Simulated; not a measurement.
**H₂Cl+ (singlet): inputs that go wrong at distance Cl1–H2 = 3.455 Å**

2 inputs are run for H₂Cl+ (singlet) as typed; the log has to tell whether the result can be used and what must change.

Method: the settings change from run to run; program: unnamed code, Gaussian basis.

14 further runs of the same task are left out: 9 that didn't finish, 5 set aside as unsound or not needed. Runs told in other sessions of the task aren't counted.

## 1. The geometry

The geometry derives from a PBE0/def2-TZVP stationary point (not a proven minimum). One bond is set to the value named and the two fragments are kept rigid.

3 atoms, charge 1, spin multiplicity 1.

Atoms are counted from 1 here; the program's logs count them from 0.

Bond lengths: Cl1–H3 1.310 Å.

## 2. Input 1

Input file in.yaml:

```yaml
crystal:
  periodic: [false, false, false]
  atoms:
    - {symbol: Cl, position_ang: [0.000000, -0.086964, 0.042388]}
    - {symbol: H, position_ang: [0.000000, 2.256914, -2.495970]}
    - {symbol: H, position_ang: [0.000000, 0.801937, 1.005044]}
basis:
  gaussian: {orbitals: STO-3G}
total_charge: 1
correlation: {method: sc_nevpt2, electrons: valence, active_space: {window: {electrons: 40, orbitals: 30}}}
```

Command:

```
> dft run in.yaml --threads 1 --pin off --events-out ev --progress --plain --max-ram 2393MiB
```

Standard output:

```text
Functional definition: HF
  name "HF"
  cite "Fock, Z. Phys. 61, 126 (1930) doi:10.1007/BF01340294"
  parent pbe
  exchange = exact_x
  correlation = 0
112 factors; integrals over basis functions are off by at most 1.8e-5 eV
mean field evaluation 1: about -12383.9592 eV, gradient 1.4e1 eV
mean field evaluation 2: about -12383.9600 eV, gradient 1.4e1 eV
mean field evaluation 4: about -12385.2256 eV, gradient 8.2e-1 eV
mean field evaluation 8: about -12385.2444 eV, gradient 8.4e-7 eV
mean field evaluation 16: about -12384.9125 eV, gradient 3.2e0 eV
mean field -12385.24435405 eV, -455.1493349911 hartree, gradient 5.9e-6 eV, S^2 0.000000; 2 other end points of the search recorded, 0 dependent functions left out; unrestricted orbitals would lower it
reference -12385.24435405 eV, -455.1493349911 hartree; 9, 9 occupied and 2, 2 virtual orbitals, 112 factors
Error: 40 electrons in 30 orbitals form no window around the highest filled level of the reference
```

Run time: 0.06 s. Hardware: 1 thread of INTEL XEON PLATINUM 8581C at 2.10GHz, shared host.

What is wrong: The run stopped with an error. The active window can't be built from these electrons and orbitals. To mend it, choose counts that fit the spin, the electrons and the basis.

## 3. Input 2

Input file in.yaml:

```yaml
crystal:
  periodic: [false, false, false]
  atoms:
    - {symbol: Cl, position_ang: [0.000000, -0.164336, 0.080101]}
    - {symbol: H, position_ang: [0.000000, 4.264890, -4.716635]}
    - {symbol: H, position_ang: [0.000000, 1.515420, 1.899232]}
basis:
  gaussian: {orbitals: 6-31G}
total_charge: 1
correlation: {active_space: {window: {electrons: 8, orbitals: 12}, states: [{multiplicity: 1, weights: [1, 1, 1, 1]}, {multiplicity: 3, weights: [1, 1, 1]}], fixed_orbitals: true}}
```

Same command.

Standard output (excerpt; [...] marks lines left out):

```text
Functional definition: HF
  name "HF"
  cite "Fock, Z. Phys. 61, 126 (1930) doi:10.1007/BF01340294"
  parent pbe
[...]
303 factors; integrals over basis functions are off by at most 7.5e-8 eV
[...]
mean field -12513.85011609 eV, -459.8755095741 hartree, gradient 2.4e-6 eV, S^2 0.000000; 5 other end points of the search recorded, 0 dependent functions left out
reference -12513.85011609 eV, -459.8755095741 hartree; 9, 9 occupied and 8, 8 virtual orbitals, 303 factors
state -12518.82677357 eV, -460.0583983631 hartree
state -12518.82675831 eV, -460.0583978025 hartree
state -12517.57275687 eV, -460.0123140994 hartree
state -12517.09556375 eV, -459.9947775756 hartree
state -12518.82677341 eV, -460.0583983572 hartree
state -12518.82675833 eV, -460.0583978030 hartree
state -12517.64646770 eV, -460.0150229224 hartree
Total energy: -12518.23169313 eV, -460.0365295605 hartree
```

Wall time 3.8 s (1 thread of INTEL XEON PLATINUM 8581C at 2.10GHz, shared host).

**Diagnosis.** The run converged, which proves nothing about the input. The coordinates are scaled by the bohr-ångström factor. The shortest distance is 2.48 Å, against 1.31 Å in the geometry of step 1. Its energy belongs to another geometry. Cure: restore the coordinates in ångström.

## 4. How the runs ended

```
input                 level                ended                                                               cause    time
    1  NEVPT2(40,30)/STO-3G  stopped by an error  the active window can't be built from these electrons and orbitals  0.06 s
    2      FCI states/6-31G            converged              the coordinates are scaled by the bohr-ångström factor   3.8 s
```

1 stopped by an error, 1 converged. The input that converges on a wrong geometry or spin is the dangerous one: no error points at it, so geometry and ⟨S²⟩ have to be checked.

Hardware for the timed runs behind this: one thread of Intel Xeon Platinum 8581C. The machines were shared with other jobs. The program was a development build.
